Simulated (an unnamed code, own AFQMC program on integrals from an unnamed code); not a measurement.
# AlNH (doublet): quantum Monte Carlo beside coupled cluster at angle Al1–N2–H3 = 68.7°, cc-pVDZ

Aim: compute AlNH (doublet) with auxiliary-field quantum Monte Carlo on the same integrals as coupled cluster, and set the energies side by side.

Computed with the unnamed code, Gaussian basis, and an in-house AFQMC program on its integrals; all values are calculated. Level: cc-pVDZ, frozen cores.

Plan: PBE (unrestricted); r2SCAN (unrestricted); PBE0 (unrestricted); B3LYP (unrestricted); wB97M-V (unrestricted); B2PLYP (unrestricted); CCSD(T) on ROHF; CCSDT(Q) on ROHF; Phaseless AFQMC, CISD trial on ROHF; Phaseless AFQMC, single-determinant trial on ROHF; Free-projection AFQMC, CISD trial on ROHF; CCSD(T) on UHF; CCSDT(Q) on UHF; Phaseless AFQMC, CISD trial on UHF; Phaseless AFQMC, single-determinant trial on UHF; Free-projection AFQMC, CISD trial on UHF.

10 further runs of the same task are left out: 10 that didn't finish.

**1. The geometry**

The geometry derives from a PBE0/def2-TZVP stationary point (not a proven minimum). One angle is set to the value named; bond lengths are kept.

3 atoms, charge 0, spin multiplicity 2.

Atoms are counted from 1 here; the program's logs count them from 0.

Bond lengths: Al1–N2 1.737 Å, Al1–H3 1.664 Å, N2–H3 1.016 Å. Angles: N2–Al1–H3 34.7°, Al1–N2–H3 68.7°, Al1–H3–N2 76.6°.

Geometry (Å):

```tsv
atom	x (Å)	y (Å)	z (Å)
Al1	0.0000	0.3382	0.5109
N2	0.0000	-0.6739	-0.9013
H3	0.0000	0.3108	-1.1528
```

**2. PBE (unrestricted)**

File in.yaml:

```yaml
crystal:
  periodic: [false, false, false]
  atoms:
    - {symbol: Al, position_ang: [0.000000, 0.338213, 0.510934]}
    - {symbol: N, position_ang: [0.000000, -0.673876, -0.901272]}
    - {symbol: H, position_ang: [0.000000, 0.310808, -1.152780]}
basis:
  gaussian: {orbitals: cc-pVDZ}
magnetization: {spin_polarized: true, initial_magnetization: 1}
hamiltonian: {xc: {name: PBE}}
output: {orbitals: {seedname: orbitals}}
```

On the command line:

```bash
> dft run in.yaml --threads 1 --pin off --events-out ev --progress --plain --max-ram 1382MiB
```

Standard output:

```text
Functional definition: PBE
  name "PBE"
  cite "Perdew, Burke & Ernzerhof, Phys. Rev. Lett. 77, 3865 (1996) doi:10.1103/PhysRevLett.77.3865"
  parent pbe
  parameter kappa = 0.804
  parameter beta = 0.06672455060314922
  exchange = pbe_x(kappa = kappa, mu = beta*pi^2/3)
  correlation = pbe_c(beta = beta)
362 factors; integrals over basis functions are off by at most 1.3e-3 eV
mean field evaluation 1: about -8078.5160 eV, gradient 5.6e1 eV
mean field evaluation 2: about -7915.5749 eV, gradient 1.1e2 eV
mean field evaluation 4: about -8089.2006 eV, gradient 2.9e1 eV
mean field evaluation 8: about -8094.8836 eV, gradient 2.2e-1 eV
mean field evaluation 16: about -8094.8849 eV, gradient 1.2e-3 eV
mean field evaluation 32: about -8094.3003 eV, gradient 4.6e0 eV
mean field -8094.88487155 eV, -297.4815321196 hartree, gradient 2.6e-5 eV, S^2 0.755933; 4 other end points of the search recorded, 0 dependent functions left out
reference -8094.88489963 eV, -297.4815331515 hartree; 11, 10 occupied and 26, 27 virtual orbitals, 362 factors
Total energy: -8094.88489963 eV, -297.4815331515 hartree
```

Run time: 1.6 s. Hardware: 1 thread of Intel Xeon Platinum 8259CL at 2.50GHz (Skylake/Cascade Lake), shared host.

From the report: ⟨S²⟩ of the determinant 0.756 (pure doublet: 0.75).

**3. r2SCAN (unrestricted)**

in.yaml, as its differences from that of step 2:

```diff
@@ -9,3 +9,2 @@
 magnetization: {spin_polarized: true, initial_magnetization: 1}
-hamiltonian: {xc: {name: PBE}}
-output: {orbitals: {seedname: orbitals}}
+hamiltonian: {xc: {name: r2SCAN}}
```

Same command.

Standard output (excerpt; [...] marks lines left out):

```text
Functional definition: r2SCAN
  name "r2SCAN"
  cite "Furness, Kaplan, Ning, Perdew & Sun, J. Phys. Chem. Lett. 11, 8208 (2020) doi:10.1021/acs.jpclett.0c02405"
  cite "Furness, Kaplan, Ning, Perdew & Sun, J. Phys. Chem. Lett. 11, 9248 (2020) doi:10.1021/acs.jpclett.0c03077"
  parent r2scan
[...]
362 factors; integrals over basis functions are off by at most 1.3e-3 eV
[...]
mean field -8098.70211684 eV, -297.6218132964 hartree, gradient 3.7e-5 eV, S^2 0.766252; 4 other end points of the search recorded, 0 dependent functions left out
reference -8098.70212863 eV, -297.6218137299 hartree; 11, 10 occupied and 26, 27 virtual orbitals, 362 factors
Total energy: -8098.70212863 eV, -297.6218137299 hartree
```

Wall time 3.3 s (1 thread of Intel Xeon Platinum 8259CL at 2.50GHz (Skylake/Cascade Lake), shared host).

From the report: ⟨S²⟩ of the determinant 0.766 (pure doublet: 0.75).

**4. PBE0 (unrestricted)**

in.yaml, as its differences from that of step 3:

```diff
@@ -9,2 +9,3 @@
 magnetization: {spin_polarized: true, initial_magnetization: 1}
-hamiltonian: {xc: {name: r2SCAN}}
+hamiltonian: {xc: {name: PBE0}}
+output: {orbitals: {seedname: orbitals}}
```

Same command.

Standard output (excerpt; [...] marks lines left out):

```text
Functional definition: PBE0
  name "PBE0"
  cite "Adamo & Barone, J. Chem. Phys. 110, 6158 (1999) doi:10.1063/1.478522"
  cite "Perdew, Burke & Ernzerhof, Phys. Rev. Lett. 77, 3865 (1996) doi:10.1103/PhysRevLett.77.3865"
  parent pbe
[...]
362 factors; integrals over basis functions are off by at most 1.3e-3 eV
[...]
mean field -8095.33170748 eV, -297.4979530371 hartree, gradient 4.4e-6 eV, S^2 0.764768; 1 other end points of the search recorded, 0 dependent functions left out
reference -8095.33172861 eV, -297.4979538133 hartree; 11, 10 occupied and 26, 27 virtual orbitals, 362 factors
Total energy: -8095.33172861 eV, -297.4979538133 hartree
```

Run time: 1.5 s. Hardware: 1 thread of Intel Xeon Platinum 8259CL at 2.50GHz (Skylake/Cascade Lake), shared host.

From the report: ⟨S²⟩ of the determinant 0.765 (pure doublet: 0.75).

**5. B3LYP (unrestricted)**

in.yaml, as its differences from that of step 4:

```diff
@@ -9,3 +9,2 @@
 magnetization: {spin_polarized: true, initial_magnetization: 1}
-hamiltonian: {xc: {name: PBE0}}
-output: {orbitals: {seedname: orbitals}}
+hamiltonian: {xc: {name: B3LYP}}
```

Same command.

Standard output (excerpt; [...] marks lines left out):

```text
Functional definition: B3LYP
  name "B3LYP"
  cite "Stephens, Devlin, Chabalowski & Frisch, J. Phys. Chem. 98, 11623 (1994) doi:10.1021/j100096a001"
  cite "Becke, Phys. Rev. A 38, 3098 (1988) doi:10.1103/PhysRevA.38.3098"
  cite "Lee, Yang & Parr, Phys. Rev. B 37, 785 (1988) doi:10.1103/PhysRevB.37.785"
  cite "Vosko, Wilk & Nusair, Can. J. Phys. 58, 1200 (1980) doi:10.1139/p80-159"
[...]
362 factors; integrals over basis functions are off by at most 1.3e-3 eV
[...]
mean field -8100.81734467 eV, -297.6995464855 hartree, gradient 2.0e-5 eV, S^2 0.760635; 1 other end points of the search recorded, 0 dependent functions left out
reference -8100.81751590 eV, -297.6995527781 hartree; 11, 10 occupied and 26, 27 virtual orbitals, 362 factors
Total energy: -8100.81751590 eV, -297.6995527781 hartree
```

Wall time 1.4 s (1 thread of Intel Xeon Platinum 8259CL at 2.50GHz (Skylake/Cascade Lake), shared host).

From the report: ⟨S²⟩ of the determinant 0.761 (pure doublet: 0.75).

**6. wB97M-V (unrestricted)**

in.yaml, as its differences from that of step 5:

```diff
@@ -9,2 +9,3 @@
 magnetization: {spin_polarized: true, initial_magnetization: 1}
-hamiltonian: {xc: {name: B3LYP}}
+hamiltonian: {xc: {name: wB97M-V}}
+output: {orbitals: {seedname: orbitals}}
```

Launched as before.

Standard output (excerpt; [...] marks lines left out):

```text
Functional definition: wB97M-V
  name "wB97M-V"
  cite "Mardirossian & Head-Gordon, J. Chem. Phys. 144, 214110 (2016) doi:10.1063/1.4952647"
  cite "Becke, J. Chem. Phys. 107, 8554 (1997) doi:10.1063/1.475007"
  cite "Vydrov & Van Voorhis, J. Chem. Phys. 133, 244103 (2010) doi:10.1063/1.3521275"
  # Of w^i u^j: cxij and so on, Table III.
[...]
  gx(w, u) = 1 - cx + cx01*u + cx10*w
  gss(w, u) = css00 + css04*u^4 + css10*w + css20*w^2 + css43*w^4*u^3
  gos(w, u) = cos00 + cos10*w + (cos20 + cos21*u)*w^2 + (cos60 + cos61*u)*w^6
[...]
      + integral(e_c_pw_mod_opposite_spin*gos(b97_w_opposite, b97_u_opposite)) + vv10(b, c)
362 factors; integrals over basis functions are off by at most 1.3e-3 eV
116 factors; integrals over basis functions are off by at most 1.6e-5 eV
[...]
mean field -8099.26723061 eV, -297.6425808443 hartree, gradient 6.5e-6 eV, S^2 0.760149; 1 other end points of the search recorded, 0 dependent functions left out
reference -8099.26726461 eV, -297.6425820939 hartree; 11, 10 occupied and 26, 27 virtual orbitals, 362 factors
Total energy: -8099.26726461 eV, -297.6425820939 hartree
```

Run time: 6 s. Hardware: 1 thread of Intel Xeon Platinum 8259CL at 2.50GHz (Skylake/Cascade Lake), shared host.

From the report: ⟨S²⟩ of the determinant 0.760 (pure doublet: 0.75).

**7. B2PLYP (unrestricted)**

in.yaml, as its differences from that of step 6:

```diff
@@ -9,3 +9,3 @@
 magnetization: {spin_polarized: true, initial_magnetization: 1}
-hamiltonian: {xc: {name: wB97M-V}}
-output: {orbitals: {seedname: orbitals}}
+hamiltonian: {xc: {name: B2PLYP}}
+correlation: {electrons: outside_noble_gas}
```

Same command.

Standard output (excerpt; [...] marks lines left out):

```text
Functional definition: B2PLYP
  name "B2PLYP"
  cite "Grimme, J. Chem. Phys. 124, 034108 (2006) doi:10.1063/1.2148954"
  cite "Becke, Phys. Rev. A 38, 3098 (1988) doi:10.1103/PhysRevA.38.3098"
  cite "Lee, Yang & Parr, Phys. Rev. B 37, 785 (1988) doi:10.1103/PhysRevB.37.785"
[...]
362 factors; integrals over basis functions are off by at most 1.3e-3 eV
[...]
mean field -8093.54196740 eV, -297.4321813021 hartree, gradient 4.2e-6 eV, S^2 0.776365; 5 other end points of the search recorded, 0 dependent functions left out
6 core orbitals not correlated: weight in the atoms' cores, before any rotation towards them, 1.000 or more for the frozen orbitals, at most 0.000 for the correlated occupied ones
reference -8093.54207624 eV, -297.4321853021 hartree; 5, 4 occupied and 26, 27 virtual orbitals, 362 factors
second order -7.42976511 eV of doubles, -0.00000000 eV of singles
Total energy: -8095.54811282 eV, -297.5059057867 hartree
```

It took 6 s on 1 thread of Intel Xeon Platinum 8259CL at 2.50GHz (Skylake/Cascade Lake), shared host.

From the report: ⟨S²⟩ of the determinant 0.776 (pure doublet: 0.75).

**8. CCSD(T) on ROHF**

in.yaml, as its differences from that of step 7:

```diff
@@ -8,4 +8,3 @@
   gaussian: {orbitals: cc-pVDZ}
-magnetization: {spin_polarized: true, initial_magnetization: 1}
-hamiltonian: {xc: {name: B2PLYP}}
-correlation: {electrons: outside_noble_gas}
+magnetization: {spin_polarized: false, initial_magnetization: 1}
+correlation: {method: ccsd_t, electrons: outside_noble_gas, hamiltonian_folder: ham}
```

The command is unchanged.

Standard output (excerpt; [...] marks lines left out):

```text
Functional definition: HF
  name "HF"
  cite "Fock, Z. Phys. 61, 126 (1930) doi:10.1007/BF01340294"
  parent pbe
[...]
362 factors; integrals over basis functions are off by at most 1.3e-3 eV
[...]
mean field -8077.77506123 eV, -296.8527581877 hartree, gradient 1.7e-6 eV, S^2 0.750000; 11 other end points of the search recorded, 0 dependent functions left out
[...]
determinant -8077.77506123 eV, -296.8527581877 hartree, with singles and doubles -8083.57093214 eV, -297.0657525150 hartree
determinant -8077.50294024 eV, -296.8427579255 hartree, with singles and doubles -8083.91904536 eV, -297.0785454400 hartree
determinant -8072.84779587 eV, -296.6716845253 hartree, with singles and doubles -8079.92192599 eV, -296.9316540123 hartree
determinant -8077.77506123 eV, -296.8527581877 hartree, with singles and doubles -8083.57114290 eV, -297.0657602603 hartree
determinant -8077.50294024 eV, -296.8427579255 hartree, with singles and doubles -8083.92870044 eV, -297.0789002574 hartree
[...]
6 core orbitals not correlated: weight in the atoms' cores, before any rotation towards them, 1.000 or more for the frozen orbitals, at most 0.000 for the correlated occupied ones
reference -8077.50294024 eV, -296.8427579255 hartree; 5, 4 occupied and 26, 27 virtual orbitals, 362 factors
second order -5.46167008 eV of doubles, -0.10030100 eV of singles
cycle   1  -6.42576081 eV  change   -6.1e-7 eV  update   1.8e-6
perturbative correction -0.26220118 eV, -0.0096357156 hartree
Total energy: -8084.19090223 eV, -297.0885359954 hartree
```

Run time: 6.5 s. Hardware: 1 thread of Intel Xeon Platinum 8259CL at 2.50GHz (Skylake/Cascade Lake), shared host.

From the report: correlation -6.6880 eV; T1 0.083; largest double amplitude 0.10.

This run also writes the integrals to the folder ham.

**9. CCSDT(Q) on ROHF**

in.yaml, as its differences from that of step 8:

```diff
@@ -9,2 +9,2 @@
 magnetization: {spin_polarized: false, initial_magnetization: 1}
-correlation: {method: ccsd_t, electrons: outside_noble_gas, hamiltonian_folder: ham}
+correlation: {method: ccsdt_q, electrons: outside_noble_gas}
```

Launched as before.

Standard output (excerpt; [...] marks lines left out):

```text
Functional definition: HF
  name "HF"
  cite "Fock, Z. Phys. 61, 126 (1930) doi:10.1007/BF01340294"
  parent pbe
[...]
696 factors; integrals over basis functions are off by at most 1.6e-7 eV
[...]
mean field -8077.77516352 eV, -296.8527619467 hartree, gradient 1.7e-6 eV, S^2 0.750000; 11 other end points of the search recorded, 0 dependent functions left out
[...]
determinant -8077.77516352 eV, -296.8527619467 hartree, with singles and doubles -8083.57104046 eV, -297.0657564956 hartree
determinant -8077.50304088 eV, -296.8427616242 hartree, with singles and doubles -8083.91914743 eV, -297.0785491909 hartree
determinant -8072.84790817 eV, -296.6716886523 hartree, with singles and doubles -8079.92203554 eV, -296.9316580383 hartree
determinant -8077.77516352 eV, -296.8527619467 hartree, with singles and doubles -8083.57125138 eV, -297.0657642469 hartree
determinant -8077.50304088 eV, -296.8427616242 hartree, with singles and doubles -8083.92880336 eV, -297.0789040396 hartree
[...]
6 core orbitals not correlated: weight in the atoms' cores, before any rotation towards them, 1.000 or more for the frozen orbitals, at most 0.000 for the correlated occupied ones
reference -8077.50304088 eV, -296.8427616242 hartree; 5, 4 occupied and 26, 27 virtual orbitals, 696 factors
second order -5.46169221 eV of doubles, -0.10030123 eV of singles
cycle   1  -5.88541920 eV  change   -3.2e-1 eV  update   1.2e-1
[...]
cycle  25  -6.73798299 eV  change   -8.3e-7 eV  update   3.2e-7
perturbative correction -0.03655153 eV, -0.0013432439 hartree
Total energy: -8084.27757540 eV, -297.0917211760 hartree
```

Wall time 24 s (1 thread of Intel Xeon Platinum 8259CL at 2.50GHz (Skylake/Cascade Lake), shared host); peak memory 0.27 GiB.

From the report: correlation -6.7745 eV; T1 0.089; largest double amplitude 0.13.

**10. Phaseless AFQMC, CISD trial on ROHF**

It reads the integrals that the CCSD(T) run on this determinant wrote.

On the command line:

```bash
> afqmc ham --method phaseless --trial cisd --walkers 60 --populations 1 --least-time 40 --time-step 0.005 --steps-per-block 50 --equilibration-blocks 28 --max-blocks 300 --target-error 0.00036 --factor-cut 1e-05 --start spin_pure --seed 5511 --release-times 0.24,0.51,0.99,1.62,2.4 --release-step 0.03 --release-every 4 --taylor-order 6
```

Standard output:

```text
orbitals 31  electrons 5 4  factors 234 of 362
reference energy -296.84275793 Eh
CCSD correlation -0.23614229 Eh in 16 cycles, weight of the determinant in the CISD state 0.7736
energy of the start -297.078900 Eh
 block  time / (1/Eh)  mean weight  energy / Eh
     1     0.250  0.9995  -297.076327
     2     0.500  0.9976  -297.078719
     3     0.750  0.9992  -297.084118
     4     1.000  0.9998  -297.080473
     5     1.250  1.0012  -297.080987
     6     1.500  1.0007  -297.081788
     7     1.750  1.0010  -297.083367
     8     2.000  1.0031  -297.084455
     9     2.250  0.9995  -297.098299
    10     2.500  0.9992  -297.090725
    17     4.250  1.0001  -297.106239
    25     6.250  0.9986  -297.083146
    33     8.250  0.9999  -297.090874
    41    10.250  0.9987  -297.081551
    49    12.250  0.9982  -297.091090
    57    14.250  1.0015  -297.089523
    65    16.250  0.9990  -297.088824
    73    18.250  1.0015  -297.085268
    81    20.250  0.9998  -297.085055
    89    22.250  0.9992  -297.090067
    97    24.250  1.0023  -297.088383
   105    26.250  1.0005  -297.082867
   113    28.250  1.0010  -297.088420
   121    30.250  1.0006  -297.089807
   129    32.250  0.9975  -297.107100
   137    34.250  0.9964  -297.084297
   145    36.250  1.0010  -297.098478
   153    38.250  0.9987  -297.091110
   161    40.250  0.9987  -297.083598
   169    42.250  1.0027  -297.083865
   177    44.250  0.9977  -297.084632
   185    46.250  0.9999  -297.081295
   193    48.250  1.0012  -297.085806
   201    50.250  1.0008  -297.087385
   209    52.250  0.9997  -297.079193
   217    54.250  1.0005  -297.080359
   225    56.250  1.0005  -297.086841
   233    58.250  0.9979  -297.084596
   241    60.250  0.9978  -297.106587
   249    62.250  1.0005  -297.078062
   257    64.250  1.0016  -297.087401
   265    66.250  1.0011  -297.086619
   273    68.250  1.0010  -297.098388
   281    70.250  1.0016  -297.078437
   289    72.250  0.9988  -297.102791
   297    74.250  1.0013  -297.104038
   305    76.250  0.9991  -297.085460
   313    78.250  1.0022  -297.089199
   321    80.250  0.9974  -297.077332
blocks merged  error / Eh  count
     1  0.000458  300
     2  0.000559  150
     4  0.000669  75
     8  0.000794  37
    16  0.000743  18
    32  0.000742  9
released: time / (1/Eh)  energy / Eh  error  mean overlap
  0.24  -297.089389  0.000758  0.9925
  0.51  -297.090756  0.000857  0.9829
  0.99  -297.090351  0.000887  0.9742
  1.62  -297.090880  0.000956  0.9653
  2.40  -297.091832  0.001048  0.9691
energy -297.088082 +/- 0.000794 Eh
```

Energy -8084.1786 ± 0.0216 eV. Caveats: constraint bias not in the error; error above the target.

**11. Phaseless AFQMC, single-determinant trial on ROHF**

It reads the integrals that the CCSD(T) run on this determinant wrote.

On the command line:

```bash
> afqmc ham --method phaseless --trial hf --walkers 120 --populations 1 --least-time 40 --time-step 0.005 --steps-per-block 20 --equilibration-blocks 112 --max-blocks 600 --target-error 0.00108 --factor-cut 1e-05 --start spin_pure --seed 174 --taylor-order 6
```

Standard output:

```text
orbitals 31  electrons 5 4  factors 234 of 362
reference energy -296.84275793 Eh
CCSD correlation -0.23614229 Eh in 16 cycles, weight of the determinant in the CISD state 0.7736
energy of the start -296.842758 Eh
 block  time / (1/Eh)  mean weight  energy / Eh
     1     0.100  1.0023  -296.891771
     2     0.200  1.0001  -296.933133
     3     0.300  1.0006  -296.962523
     4     0.400  1.0004  -296.989776
     5     0.500  1.0008  -297.016977
     6     0.600  1.0009  -297.010734
     7     0.700  1.0025  -297.040449
     8     0.800  1.0038  -297.032870
     9     0.900  0.9996  -297.028075
    10     1.000  1.0012  -297.056045
    18     1.800  1.0003  -297.067251
    35     3.500  0.9985  -297.063881
    52     5.200  0.9999  -297.086719
    69     6.900  0.9978  -297.087812
    86     8.600  0.9990  -297.082199
   103    10.300  0.9990  -297.105840
   120    12.000  1.0004  -297.113349
   137    13.700  1.0006  -297.066038
   154    15.400  0.9988  -297.076180
   171    17.100  0.9995  -297.073835
   188    18.800  1.0001  -297.081471
   205    20.500  0.9984  -297.056624
   222    22.200  1.0019  -297.054602
   239    23.900  1.0028  -297.078795
   256    25.600  0.9994  -297.121246
   273    27.300  0.9991  -297.103549
   290    29.000  0.9990  -297.071179
   307    30.700  0.9984  -297.082951
   324    32.400  1.0009  -297.060439
   341    34.100  0.9983  -297.118510
   358    35.800  1.0024  -297.086482
   375    37.500  1.0003  -297.105651
   392    39.200  1.0023  -297.090063
   409    40.900  1.0001  -297.097768
   426    42.600  1.0029  -297.100329
   443    44.300  0.9990  -297.071738
   460    46.000  0.9995  -297.094549
   477    47.700  0.9992  -297.057011
   494    49.400  1.0028  -297.081119
   511    51.100  1.0006  -297.108952
   528    52.800  1.0011  -297.115073
   545    54.500  1.0008  -297.079816
   562    56.200  0.9990  -297.104437
   579    57.900  0.9972  -297.053453
   596    59.600  1.0018  -297.101552
   613    61.300  0.9997  -297.092479
   630    63.000  1.0002  -297.052645
   647    64.700  1.0005  -297.056098
   664    66.400  1.0002  -297.060459
   681    68.100  0.9987  -297.070365
   698    69.800  0.9997  -297.090190
blocks merged  error / Eh  count
     1  0.000961  600
     2  0.001277  300
     4  0.001664  150
     8  0.001991  75
    16  0.002230  37
    32  0.002736  18
    64  0.002822  9
energy -297.085674 +/- 0.002736 Eh
```

Hardware: 1 thread of Intel Xeon Platinum 8259CL at 2.50GHz (Skylake/Cascade Lake), shared host.

Energy -8084.1130 ± 0.0744 eV. Caveats: constraint bias not in the error; error above the target.

**12. Free-projection AFQMC, CISD trial on ROHF**

It reads the integrals that the CCSD(T) run on this determinant wrote.

On the command line:

```bash
> afqmc ham --method free --trial cisd --walkers 60 --time-step 0.03 --max-blocks 80 --target-error 0.00036 --factor-cut 1e-05 --seed 3478 --times 0,0.3,0.6,1.2,1.8,2.4,3.6,4.8,6 --taylor-order 8
```

Standard output:

```text
orbitals 31  electrons 5 4  factors 234 of 362
reference energy -296.84275793 Eh
CCSD correlation -0.23614229 Eh in 16 cycles, weight of the determinant in the CISD state 0.7736
repeat  energy at the last time / Eh  error
    10  -297.097317  0.006512
    20  -297.094954  0.003597
    30  -297.093643  0.002836
    40  -297.093229  0.002358
    50  -297.092269  0.001960
    60  -297.091239  0.001882
    70  -297.089129  0.001955
    80  -297.089723  0.001796
time / (1/Eh)  energy / Eh  error  mean overlap
  0.00  -297.078688  0.000430  1.2921
  0.30  -297.086062  0.000479  1.2766
  0.60  -297.088324  0.000427  1.2747
  1.20  -297.089387  0.000580  1.2833
  1.80  -297.090234  0.000705  1.2855
  2.40  -297.091623  0.000875  1.2948
  3.60  -297.089730  0.001274  1.3257
  4.80  -297.091878  0.002341  1.4156
  6.00  -297.089723  0.001796  1.4798
energy -297.089723 +/- 0.001796 Eh
```

Hardware: 1 thread of Intel Xeon Platinum 8259CL at 2.50GHz (Skylake/Cascade Lake), shared host.

Energy -8084.2232 ± 0.0489 eV. The run doesn't count as converged. Caveats: remainder of the start not in the error; error above the target.

[end of part 1 of 2]
